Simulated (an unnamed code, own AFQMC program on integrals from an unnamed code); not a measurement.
# SiH2O (singlet): AFQMC on the coupled-cluster ladder at angle O2–Si1–H3 = 180.0°, cc-pVDZ

Aim: compute SiH2O (singlet) with auxiliary-field quantum Monte Carlo on the same integrals as coupled cluster, and set the energies side by side.

Computed with the unnamed code, Gaussian basis, and an in-house AFQMC program on its integrals; all values are calculated. Level: cc-pVDZ, frozen cores.

To be run: PBE (unrestricted); r2SCAN (unrestricted); PBE0 (unrestricted); B3LYP (unrestricted); wB97M-V (unrestricted); B2PLYP (unrestricted); CCSD(T) on RHF; CCSDT(Q) on RHF; Phaseless AFQMC, CISD trial on RHF; Phaseless AFQMC, single-determinant trial on RHF; Phaseless AFQMC, first-order trial on RHF; Phaseless AFQMC, single-determinant trial on RHF; UHF; CCSD(T) on UHF; CCSDT(Q) on UHF; Phaseless AFQMC, CISD trial on UHF; Phaseless AFQMC, single-determinant trial on UHF; Free-projection AFQMC, CISD trial on UHF; Phaseless AFQMC, single-determinant trial on UHF.

8 further runs of the same task are left out: 8 that didn't finish.

**1. What is computed**

The geometry derives from a PBE0/def2-TZVP stationary point (not a proven minimum). One angle is set to the value named; bond lengths are kept.

4 atoms, charge 0, spin multiplicity 1.

Atoms are counted from 1 here; the program's logs count them from 0.

Bond lengths: Si1–O2 1.657 Å, Si1–H3 1.532 Å, O2–H4 0.961 Å. Angles: O2–Si1–H3 180.0°, Si1–O2–H4 114.2°.

**2. PBE (unrestricted)**

in.yaml reads:

```yaml
crystal:
  periodic: [false, false, false]
  atoms:
    - {symbol: Si, position_ang: [0.000000, 0.335954, 0.481208]}
    - {symbol: O, position_ang: [0.000000, -0.567940, -0.908067]}
    - {symbol: H, position_ang: [0.000000, 1.171239, 1.765031]}
    - {symbol: H, position_ang: [0.000000, -1.517245, -0.759466]}
basis:
  gaussian: {orbitals: cc-pVDZ}
magnetization: {spin_polarized: true, initial_magnetization: 0}
hamiltonian: {xc: {name: PBE}}
output: {orbitals: {seedname: orbitals}}
```

Run with:

```sh
$ dft run in.yaml --threads 1 --pin off --events-out ev --progress --plain --max-ram 1382MiB
```

Standard output, shortened:

```text
Functional definition: PBE
  name "PBE"
  cite "Perdew, Burke & Ernzerhof, Phys. Rev. Lett. 77, 3865 (1996) doi:10.1103/PhysRevLett.77.3865"
  parent pbe
[...]
489 factors; their error is unknown
[...]
mean field -9947.14967216 eV, -365.5510080316 hartree, gradient 1.0e-5 eV, S^2 0.984337; 12 other end points of the search recorded, 0 dependent functions left out
reference -9947.14970089 eV, -365.5510090873 hartree; 12, 12 occupied and 30, 30 virtual orbitals, 489 factors
Total energy: -9947.14970089 eV, -365.5510090873 hartree
```

Run time: 3.8 s. Hardware: 1 thread of AMD EPYC 9R14 (Zen 4), shared host.

From the report: ⟨S²⟩ of the determinant 0.984 (pure singlet: 0.00). The determinant is far from a pure spin state, so its energy mixes those of several spin states (harmless only where they are near-degenerate, as at dissociation).

**3. r2SCAN (unrestricted)**

in.yaml, as its differences from that of step 2:

```diff
@@ -10,3 +10,2 @@
 magnetization: {spin_polarized: true, initial_magnetization: 0}
-hamiltonian: {xc: {name: PBE}}
-output: {orbitals: {seedname: orbitals}}
+hamiltonian: {xc: {name: r2SCAN}}
```

Launched as before.

Standard output, shortened:

```text
Functional definition: r2SCAN
  name "r2SCAN"
  cite "Furness, Kaplan, Ning, Perdew & Sun, J. Phys. Chem. Lett. 11, 8208 (2020) doi:10.1021/acs.jpclett.0c02405"
  cite "Furness, Kaplan, Ning, Perdew & Sun, J. Phys. Chem. Lett. 11, 9248 (2020) doi:10.1021/acs.jpclett.0c03077"
  parent r2scan
[...]
489 factors; their error is unknown
[...]
mean field -9951.64458070 eV, -365.7161928737 hartree, gradient 1.2e-5 eV, S^2 0.996531; 9 other end points of the search recorded, 0 dependent functions left out
reference -9951.64458977 eV, -365.7161932069 hartree; 12, 12 occupied and 30, 30 virtual orbitals, 489 factors
Total energy: -9951.64458977 eV, -365.7161932069 hartree
```

Run time: 7 s. Hardware: 1 thread of AMD EPYC 9R14 (Zen 4), shared host.

From the report: ⟨S²⟩ of the determinant 0.997 (pure singlet: 0.00). The determinant is far from a pure spin state, so its energy mixes those of several spin states (harmless only where they are near-degenerate, as at dissociation).

**4. PBE0 (unrestricted)**

in.yaml, as its differences from that of step 3:

```diff
@@ -10,2 +10,3 @@
 magnetization: {spin_polarized: true, initial_magnetization: 0}
-hamiltonian: {xc: {name: r2SCAN}}
+hamiltonian: {xc: {name: PBE0}}
+output: {orbitals: {seedname: orbitals}}
```

The command is unchanged.

Standard output, shortened:

```text
Functional definition: PBE0
  name "PBE0"
  cite "Adamo & Barone, J. Chem. Phys. 110, 6158 (1999) doi:10.1063/1.478522"
  cite "Perdew, Burke & Ernzerhof, Phys. Rev. Lett. 77, 3865 (1996) doi:10.1103/PhysRevLett.77.3865"
  parent pbe
[...]
399 factors; integrals over basis functions are off by at most 1.4e-3 eV
[...]
mean field -9947.80449623 eV, -365.5750723722 hartree, gradient 1.1e-5 eV, S^2 0.993528; 7 other end points of the search recorded, 0 dependent functions left out
reference -9947.80451759 eV, -365.5750731572 hartree; 12, 12 occupied and 30, 30 virtual orbitals, 399 factors
Total energy: -9947.80451759 eV, -365.5750731572 hartree
```

Run time: 2.4 s. Hardware: 1 thread of AMD EPYC 9R14 (Zen 4), shared host.

From the report: ⟨S²⟩ of the determinant 0.994 (pure singlet: 0.00). The determinant is far from a pure spin state, so its energy mixes those of several spin states (harmless only where they are near-degenerate, as at dissociation).

**5. B3LYP (unrestricted)**

in.yaml, as its differences from that of step 4:

```diff
@@ -10,3 +10,2 @@
 magnetization: {spin_polarized: true, initial_magnetization: 0}
-hamiltonian: {xc: {name: PBE0}}
-output: {orbitals: {seedname: orbitals}}
+hamiltonian: {xc: {name: B3LYP}}
```

Same command.

Standard output, shortened:

```text
Functional definition: B3LYP
  name "B3LYP"
  cite "Stephens, Devlin, Chabalowski & Frisch, J. Phys. Chem. 98, 11623 (1994) doi:10.1021/j100096a001"
  cite "Becke, Phys. Rev. A 38, 3098 (1988) doi:10.1103/PhysRevA.38.3098"
  cite "Lee, Yang & Parr, Phys. Rev. B 37, 785 (1988) doi:10.1103/PhysRevB.37.785"
  cite "Vosko, Wilk & Nusair, Can. J. Phys. 58, 1200 (1980) doi:10.1139/p80-159"
[...]
399 factors; integrals over basis functions are off by at most 1.4e-3 eV
[...]
mean field -9953.87630336 eV, -365.7982071688 hartree, gradient 9.1e-6 eV, S^2 0.984375; 7 other end points of the search recorded, 0 dependent functions left out
reference -9953.87649189 eV, -365.7982140972 hartree; 12, 12 occupied and 30, 30 virtual orbitals, 399 factors
Total energy: -9953.87649189 eV, -365.7982140972 hartree
```

Wall time 2.4 s (1 thread of AMD EPYC 9R14 (Zen 4), shared host).

From the report: ⟨S²⟩ of the determinant 0.984 (pure singlet: 0.00). The determinant is far from a pure spin state, so its energy mixes those of several spin states (harmless only where they are near-degenerate, as at dissociation).

**6. wB97M-V (unrestricted)**

in.yaml, as its differences from that of step 5:

```diff
@@ -10,2 +10,3 @@
 magnetization: {spin_polarized: true, initial_magnetization: 0}
-hamiltonian: {xc: {name: B3LYP}}
+hamiltonian: {xc: {name: wB97M-V}}
+output: {orbitals: {seedname: orbitals}}
```

Same command.

Standard output, shortened:

```text
Functional definition: wB97M-V
  name "wB97M-V"
  cite "Mardirossian & Head-Gordon, J. Chem. Phys. 144, 214110 (2016) doi:10.1063/1.4952647"
  cite "Becke, J. Chem. Phys. 107, 8554 (1997) doi:10.1063/1.475007"
  cite "Vydrov & Van Voorhis, J. Chem. Phys. 133, 244103 (2010) doi:10.1063/1.3521275"
  # Of w^i u^j: cxij and so on, Table III.
[...]
  gx(w, u) = 1 - cx + cx01*u + cx10*w
[...]
399 factors; integrals over basis functions are off by at most 1.4e-3 eV
128 factors; integrals over basis functions are off by at most 1.2e-5 eV
[...]
mean field -9951.89561079 eV, -365.7254180595 hartree, gradient 2.1e-5 eV, S^2 0.968767; 7 other end points of the search recorded, 0 dependent functions left out
reference -9951.89564166 eV, -365.7254191940 hartree; 12, 12 occupied and 30, 30 virtual orbitals, 399 factors
Total energy: -9951.89564166 eV, -365.7254191940 hartree
```

Run time: 9.5 s. Hardware: 1 thread of AMD EPYC 9R14 (Zen 4), shared host.

From the report: ⟨S²⟩ of the determinant 0.969 (pure singlet: 0.00). The determinant is far from a pure spin state, so its energy mixes those of several spin states (harmless only where they are near-degenerate, as at dissociation).

**7. B2PLYP (unrestricted)**

in.yaml, as its differences from that of step 6:

```diff
@@ -10,3 +10,3 @@
 magnetization: {spin_polarized: true, initial_magnetization: 0}
-hamiltonian: {xc: {name: wB97M-V}}
-output: {orbitals: {seedname: orbitals}}
+hamiltonian: {xc: {name: B2PLYP}}
+correlation: {electrons: outside_noble_gas}
```

Same command.

Standard output, shortened:

```text
Functional definition: B2PLYP
  name "B2PLYP"
  cite "Grimme, J. Chem. Phys. 124, 034108 (2006) doi:10.1063/1.2148954"
  cite "Becke, Phys. Rev. A 38, 3098 (1988) doi:10.1103/PhysRevA.38.3098"
  cite "Lee, Yang & Parr, Phys. Rev. B 37, 785 (1988) doi:10.1103/PhysRevB.37.785"
[...]
399 factors; integrals over basis functions are off by at most 1.4e-3 eV
[...]
mean field -9945.63311019 eV, -365.4952754073 hartree, gradient 2.2e-6 eV, S^2 0.997190; 9 other end points of the search recorded, 0 dependent functions left out
6 core orbitals not correlated: weight in the atoms' cores, before any rotation towards them, 1.000 or more for the frozen orbitals, at most 0.000 for the correlated occupied ones
reference -9945.63322849 eV, -365.4952797547 hartree; 6, 6 occupied and 30, 30 virtual orbitals, 399 factors
second order -8.93754865 eV of doubles, -0.00000000 eV of singles
Total energy: -9948.04636663 eV, -365.5839609455 hartree
```

Run time: 2.7 s. Hardware: 1 thread of AMD EPYC 9R14 (Zen 4), shared host.

From the report: ⟨S²⟩ of the determinant 0.997 (pure singlet: 0.00). The determinant is far from a pure spin state, so its energy mixes those of several spin states (harmless only where they are near-degenerate, as at dissociation).

**8. CCSD(T) on RHF**

in.yaml, as its differences from that of step 7:

```diff
@@ -9,4 +9,3 @@
   gaussian: {orbitals: cc-pVDZ}
-magnetization: {spin_polarized: true, initial_magnetization: 0}
-hamiltonian: {xc: {name: B2PLYP}}
-correlation: {electrons: outside_noble_gas}
+magnetization: {spin_polarized: false}
+correlation: {method: ccsd_t, electrons: outside_noble_gas, hamiltonian_folder: ham}
```

Launched as before.

Standard output, shortened:

```text
Functional definition: HF
  name "HF"
  cite "Fock, Z. Phys. 61, 126 (1930) doi:10.1007/BF01340294"
  parent pbe
[...]
399 factors; integrals over basis functions are off by at most 1.4e-3 eV
[...]
mean field -9925.87408973 eV, -364.7691447983 hartree, gradient 3.0e-6 eV, S^2 0.000000; 8 other end points of the search recorded, 0 dependent functions left out; unrestricted orbitals would lower it
[...]
6 core orbitals not correlated: weight in the atoms' cores, before any rotation towards them, 1.000 or more for the frozen orbitals, at most 0.000 for the correlated occupied ones
reference -9925.87408973 eV, -364.7691447983 hartree; 6, 6 occupied and 30, 30 virtual orbitals, 399 factors
second order -7.99951668 eV of doubles, -0.00000000 eV of singles
cycle   1  -8.80812912 eV  change   -1.5e-6 eV  update   2.0e-6
perturbative correction -0.42901777 eV, -0.0157661121 hartree
Total energy: -9935.11123661 eV, -365.1086036851 hartree
```

Run time: 1 s. Hardware: 1 thread of AMD EPYC 9R14 (Zen 4), shared host.

From the report: correlation -9.2371 eV; T1 0.030; largest double amplitude 0.31.

This run also writes the integrals to the folder ham.

**9. CCSDT(Q) on RHF**

in.yaml, as its differences from that of step 8:

```diff
@@ -10,2 +10,2 @@
 magnetization: {spin_polarized: false}
-correlation: {method: ccsd_t, electrons: outside_noble_gas, hamiltonian_folder: ham}
+correlation: {method: ccsdt_q, electrons: outside_noble_gas}
```

Launched as before.

Standard output, shortened:

```text
Functional definition: HF
  name "HF"
  cite "Fock, Z. Phys. 61, 126 (1930) doi:10.1007/BF01340294"
  parent pbe
[...]
744 factors; integrals over basis functions are off by at most 1.5e-7 eV
[...]
a density is far from that of the atoms, so the factors are made again for it
781 factors; integrals over basis functions are off by at most 8.9e-8 eV
[...]
reference -9925.87417239 eV, -364.7691478360 hartree; 6, 6 occupied and 30, 30 virtual orbitals, 781 factors
second order -7.99955775 eV of doubles, -0.00000000 eV of singles
cycle   1  -8.22722577 eV  change   -2.3e-1 eV  update   1.3e-1
[...]
cycle  30  -9.31722601 eV  change    6.2e-7 eV  update   4.3e-7
perturbative correction -0.07069001 eV, -0.0025978100 hartree
WARN: these amplitudes may be one of several solutions (largest doubles amplitude 0.58, level shift 0.00 eV)
Total energy: -9935.26208841 eV, -365.1141473866 hartree
```

Run time: 7 s. Hardware: 1 thread of AMD EPYC 9R14 (Zen 4), shared host.

From the report: correlation -9.3879 eV; T1 0.024; largest double amplitude 0.58. The report flags that the cluster equations may have other roots.

**10. Phaseless AFQMC, CISD trial on RHF**

It reads the integrals that the CCSD(T) run on this determinant wrote.

Run with:

```sh
$ afqmc ham --method phaseless --trial cisd --walkers 60 --populations 1 --least-time 40 --time-step 0.005 --steps-per-block 50 --equilibration-blocks 28 --max-blocks 300 --target-error 0.00042 --factor-cut 1e-05 --seed 3473 --release-times 0.24,0.51,0.99,1.62,2.4 --release-step 0.03 --release-every 4 --taylor-order 6
```

Standard output:

```text
orbitals 36  electrons 6 6  factors 267 of 399
reference energy -364.76914480 Eh
CCSD correlation -0.32369361 Eh in 19 cycles, weight of the determinant in the CISD state 0.7719
energy of the start -365.092839 Eh
 block  time / (1/Eh)  mean weight  energy / Eh
     1     0.250  1.0007  -365.087375
     2     0.500  1.0002  -365.093402
     3     0.750  1.0024  -365.092070
     4     1.000  0.9969  -365.091972
     5     1.250  0.9988  -365.095654
     6     1.500  1.0005  -365.102021
     7     1.750  0.9989  -365.096529
     8     2.000  0.9989  -365.095677
     9     2.250  0.9996  -365.094358
    10     2.500  0.9988  -365.090900
    17     4.250  0.9993  -365.099905
    25     6.250  0.9966  -365.103450
    33     8.250  0.9979  -365.108624
    41    10.250  1.0003  -365.134338
    49    12.250  1.0006  -365.118029
    57    14.250  1.0018  -365.121118
    65    16.250  1.0017  -365.125463
    73    18.250  0.9991  -365.108634
    81    20.250  0.9986  -365.106554
    89    22.250  0.9973  -365.142228
    97    24.250  0.9983  -365.111998
   105    26.250  0.9970  -365.108176
   113    28.250  1.0009  -365.113324
   121    30.250  0.9970  -365.104953
   129    32.250  1.0008  -365.095006
   137    34.250  0.9985  -365.128559
   145    36.250  1.0015  -365.120850
   153    38.250  0.9981  -365.111597
   161    40.250  0.9989  -365.117639
   169    42.250  0.9990  -365.103451
   177    44.250  0.9998  -365.095982
   185    46.250  1.0013  -365.113647
   193    48.250  1.0024  -365.112408
   201    50.250  0.9992  -365.122544
   209    52.250  0.9969  -365.098947
   217    54.250  1.0022  -365.102842
   225    56.250  0.9996  -365.081481
   233    58.250  0.9994  -365.101964
   241    60.250  1.0017  -365.105908
   249    62.250  1.0002  -365.124659
   257    64.250  0.9965  -365.101426
   265    66.250  1.0004  -365.094466
   273    68.250  0.9942  -365.114478
   281    70.250  0.9990  -365.115275
   289    72.250  1.0018  -365.129408
   297    74.250  0.9997  -365.096012
   305    76.250  0.9997  -365.096578
   313    78.250  1.0011  -365.142872
   321    80.250  0.9968  -365.113754
blocks merged  error / Eh  count
     1  0.000646  300
     2  0.000754  150
     4  0.000891  75
     8  0.000941  37
    16  0.001011  18
    32  0.001343  9
released: time / (1/Eh)  energy / Eh  error  mean overlap
  0.24  -365.108350  0.001150  1.0019
  0.51  -365.109280  0.001293  0.9993
  0.99  -365.110687  0.002134  0.9910
  1.62  -365.111456  0.001852  0.9829
  2.40  -365.111522  0.003461  0.9554
energy -365.108017 +/- 0.001011 Eh
```

Energy -9935.0953 ± 0.0275 eV. Caveats: constraint bias not in the error; error above the target. The error still grows with block length (0.0256 to 0.0365 eV), so the bar may be too small.

**11. Phaseless AFQMC, single-determinant trial on RHF**

It reads the integrals that the CCSD(T) run on this determinant wrote.

Run with:

```sh
$ afqmc ham --method phaseless --trial hf --walkers 120 --populations 1 --least-time 40 --time-step 0.005 --steps-per-block 20 --equilibration-blocks 112 --max-blocks 600 --target-error 0.00126 --factor-cut 1e-05 --seed 39 --taylor-order 6
```

Standard output:

```text
orbitals 36  electrons 6 6  factors 267 of 399
reference energy -364.76914480 Eh
CCSD correlation -0.32369361 Eh in 19 cycles, weight of the determinant in the CISD state 0.7719
energy of the start -364.769145 Eh
 block  time / (1/Eh)  mean weight  energy / Eh
     1     0.100  1.0010  -364.851322
     2     0.200  1.0034  -364.908988
     3     0.300  1.0010  -364.932212
     4     0.400  1.0024  -364.957613
     5     0.500  1.0022  -364.974385
     6     0.600  1.0031  -365.005928
     7     0.700  1.0022  -365.014308
     8     0.800  0.9998  -365.007869
     9     0.900  1.0010  -365.015039
    10     1.000  1.0001  -365.032285
    18     1.800  1.0017  -365.113858
    35     3.500  0.9990  -365.143404
    52     5.200  0.9991  -365.096532
    69     6.900  1.0016  -365.134857
    86     8.600  0.9999  -365.082083
   103    10.300  0.9997  -365.107513
   120    12.000  1.0004  -365.122983
   137    13.700  1.0015  -365.061819
   154    15.400  0.9959  -365.080977
   171    17.100  1.0011  -365.135583
   188    18.800  1.0020  -365.147227
   205    20.500  0.9976  -365.083676
   222    22.200  1.0012  -365.107602
   239    23.900  1.0021  -365.113132
   256    25.600  0.9998  -365.127686
   273    27.300  1.0011  -365.126906
   290    29.000  1.0012  -365.127495
   307    30.700  0.9994  -365.070520
   324    32.400  0.9983  -365.062089
   341    34.100  0.9997  -365.078718
   358    35.800  1.0009  -365.173023
   375    37.500  0.9994  -365.085192
   392    39.200  1.0005  -365.114111
   409    40.900  0.9986  -365.084899
   426    42.600  0.9981  -365.097295
   443    44.300  1.0008  -365.130170
   460    46.000  0.9975  -365.069581
   477    47.700  0.9974  -365.140867
   494    49.400  0.9973  -365.070900
   511    51.100  0.9994  -365.064376
   528    52.800  0.9986  -365.073432
   545    54.500  1.0013  -365.101782
   562    56.200  0.9987  -365.021622
   579    57.900  1.0017  -365.092303
   596    59.600  0.9989  -365.163023
   613    61.300  0.9991  -365.118240
   630    63.000  1.0011  -365.162621
   647    64.700  1.0004  -365.109193
   664    66.400  0.9989  -365.134936
   681    68.100  0.9999  -365.087989
   698    69.800  1.0009  -365.157322
blocks merged  error / Eh  count
     1  0.001473  600
     2  0.001945  300
     4  0.002552  150
     8  0.003136  75
    16  0.003605  37
    32  0.003768  18
    64  0.003450  9
energy -365.108553 +/- 0.003768 Eh
```

Energy -9935.1099 ± 0.1025 eV. Caveats: constraint bias not in the error; error above the target.

**12. Phaseless AFQMC, first-order trial on RHF (settings varied)**

It reads the integrals that the CCSD(T) run on this determinant wrote.

Run with:

```sh
$ afqmc ham --method phaseless --trial mp1 --walkers 20 --populations 1 --least-time 40 --time-step 0.005 --steps-per-block 25 --equilibration-blocks 48 --max-blocks 160 --target-error 0.00084 --factor-cut 1e-05 --seed 7562 --taylor-order 8
```

Standard output:

```text
orbitals 36  electrons 6 6  factors 267 of 399
reference energy -364.76914480 Eh
CCSD correlation -0.32369361 Eh in 19 cycles, weight of the determinant in the CISD state 0.7719
energy of the start -365.063121 Eh
 block  time / (1/Eh)  mean weight  energy / Eh
     1     0.125  0.9994  -365.064166
     2     0.250  0.9985  -365.064398
     3     0.375  0.9971  -365.070540
     4     0.500  0.9957  -365.071746
     5     0.625  1.0036  -365.073627
     6     0.750  1.0002  -365.072999
     7     0.875  0.9981  -365.079653
     8     1.000  1.0010  -365.085773
     9     1.125  0.9997  -365.077836
    10     1.250  0.9947  -365.075158
    11     1.375  1.0035  -365.080714
    16     2.000  1.0042  -365.077135
    21     2.625  1.0052  -365.082309
    26     3.250  0.9995  -365.095981
    31     3.875  0.9988  -365.098788
    36     4.500  0.9994  -365.085171
    41     5.125  0.9975  -365.085005
    46     5.750  1.0024  -365.086905
    51     6.375  0.9988  -365.103346
    56     7.000  1.0029  -365.124247
    61     7.625  0.9998  -365.115459
    66     8.250  1.0047  -365.101502
    71     8.875  1.0003  -365.098205
    76     9.500  0.9990  -365.075810
    81    10.125  1.0029  -365.096374
    86    10.750  1.0046  -365.094380
    91    11.375  0.9987  -365.111187
    96    12.000  1.0041  -365.103439
   101    12.625  0.9962  -365.148597
   106    13.250  1.0009  -365.098135
   111    13.875  1.0035  -365.105736
   116    14.500  1.0007  -365.104469
   121    15.125  1.0054  -365.123405
   126    15.750  1.0006  -365.100679
   131    16.375  0.9986  -365.100614
   136    17.000  1.0012  -365.090071
   141    17.625  1.0013  -365.121627
   146    18.250  1.0012  -365.114509
   151    18.875  0.9980  -365.122978
   156    19.500  1.0029  -365.158614
   161    20.125  1.0018  -365.088296
   166    20.750  1.0021  -365.087384
   171    21.375  1.0030  -365.095915
   176    22.000  1.0002  -365.125249
   181    22.625  0.9983  -365.096010
   186    23.250  1.0004  -365.094842
   191    23.875  0.9973  -365.089926
   196    24.500  0.9910  -365.101001
   201    25.125  1.0000  -365.125653
   206    25.750  0.9988  -365.092130
blocks merged  error / Eh  count
     1  0.002150  160
     2  0.002686  80
     4  0.003477  40
     8  0.004504  20
    16  0.004972  10
energy -365.108047 +/- 0.004504 Eh
```

Energy -9935.0961 ± 0.1226 eV. The run doesn't count as converged. Caveats: constraint bias not in the error; error not settled; error above the target.

[end of part 1 of 2]
